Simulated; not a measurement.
According to PBE in a plane-wave PAW code, CoSi2 in the fluorite or antifluorite type structure (Fm-3m) relaxes to a = 5.360 Å. Co has 8 nearest neighbours from 2.32 Å (cubic). Against the elements it lies at -465 meV/atom, with no fitted shifts.

Electronic character: metallic (no gap).

Measured, for comparison: a (Å) 5.365 [room temperature; as given in Ganesh Hegde, R. Chris Bowen, Applied Physics Letters (2014), arXiv:1405.1317] against 5.360; ΔH_f (eV/atom) -0.36 [room temperature; 298 K; as given in Amanda Wang, Ryan Kingsbury, Matthew McDermott et al., Scientific Reports (2021), doi:10.1038/s41598-021-94550-5] against -0.46. The calculation is for a static lattice.

Symmetry was held in the PBE relaxation. The run is not spin-polarised. The references are the lowest solids computed at this level, not always the standard phases.

Potentials: the earlier of the program's two PAW sets.
